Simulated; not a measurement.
# AlPN+ (triplet): trial inputs and their diagnosis

1 input is run for AlPN+ (triplet) as typed; the log has to tell whether the result can be used and what must change.

Program: an electronic-structure code, Gaussian basis. Level of theory: the settings change from run to run. These are calculated values, not measurements.

31 further runs of the same task are left out: 10 for a known fault of the program, 8 that didn't finish, 13 set aside as unsound or not needed.

## 1. What is computed

The geometry is a PBE0/def2-TZVP stationary point (not a proven minimum) of the parent state, kept for this charge and spin.

3 atoms, charge 1, spin multiplicity 3.

Atoms are counted from 1 here; the program's logs count them from 0.

Bond lengths: Al1–N3 1.822 Å, P2–N3 1.528 Å. Angles: Al1–N3–P2 180.0°.

## 2. Input 1

The input, in.yaml:

```yaml
crystal:
  periodic: [false, false, false]
  atoms:
    - {symbol: Al, position_ang: [0.000000, 0.000000, 1.723793]}
    - {symbol: P, position_ang: [0.000000, 0.000000, -1.626028]}
    - {symbol: N, position_ang: [0.000000, 0.000000, -0.097765]}
basis:
  gaussian: {orbitals: STO-3G, fitting: {mean_field: def2-universal-jkfit}}
total_charge: 1
magnetization: {spin_polarized: false, initial_magnetization: 2}
hamiltonian: {pseudopotentials: {relativity: scalar}}
correlation: {method: ccsd_t, frozen_orbitals: {Al: 20}}
output: {forces: true}
```

Started as:

```bash
$ dft run in.yaml --threads 1 --pin off --events-out ev --progress --plain --max-ram 2393MiB
```

The log of the run:

```text
Functional definition: HF
  name "HF"
  cite "Fock, Z. Phys. 61, 126 (1930) doi:10.1007/BF01340294"
  parent pbe
  exchange = exact_x
  correlation = 0
Error: "frozen_orbitals" has no count for P
```

Run time: 0.06 s. Hardware: 1 thread of AMD EPYC, shared host.

Diagnosis: The run was refused. The frozen-orbital counts are incomplete or too large. Fix: leave frozen_orbitals out, or give each element a count that its core has.

## 3. How the runs ended

```csv
input,level,ended,cause,time
1,CCSD(T) on ROHF/STO-3G,refused,the frozen-orbital counts are incomplete or too large,0.06 s
```

1 refused.
